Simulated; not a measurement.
Results of BLYP (plane waves, PAW) for rock-salt RbF.

Numerical settings: plane-wave cutoff 520 eV, 10×10×10 k mesh, Fermi–Dirac smearing 0.01 eV, scalar-relativistic PAW data made under PBE.

Pressure at four volumes; x = ln(V/24.451 Å³). One pressure is withheld.

```
V (Å³/atom)        x  P (GPa)
-----------  -------  -------
22.984       -0.0619        ?
23.473       -0.0408    1.065
24.451        0.0000    0.012
25.918        0.0583   -1.162
```

Question: Pass a parabola P(x) through the three rows shown, estimate the bulk modulus and its pressure derivative near zero pressure, and predict the withheld pressure.

Answer: Slopes between the rows: (0.012 − (1.065))/(0.0000 − (-0.0408)) = -25.81 and (-1.162 − (0.012))/(0.0583 − (0.0000)) = -20.14 GPa. Their difference over the span 0.0991 is c = 5.67/0.0991 = 57.2 GPa, so P(x) = 1.065 + (-25.81)(x − (-0.0408)) + 57.2 (x − (-0.0408))(x − (0.0000)). At the middle row B = −dP/dx = −[-25.81 + 57.2 × 0.0408] = 23.5 GPa, and B′ = dB/dP = 2c/B = 4.9. At x = -0.0619 the parabola gives 1.684 GPa; the run gives 1.694 GPa. The Birch–Murnaghan fit to the energies at all volumes has B0 = 23.2 GPa and B′ = 5.0.

Measured, for comparison: bulk modulus 30.1 GPa (4 K, zero-point motion not removed; as tabulated in Doll and Stoll (1998), arXiv:cond-mat/9801031). Computed (rounded) less measured: bulk modulus -23 %.
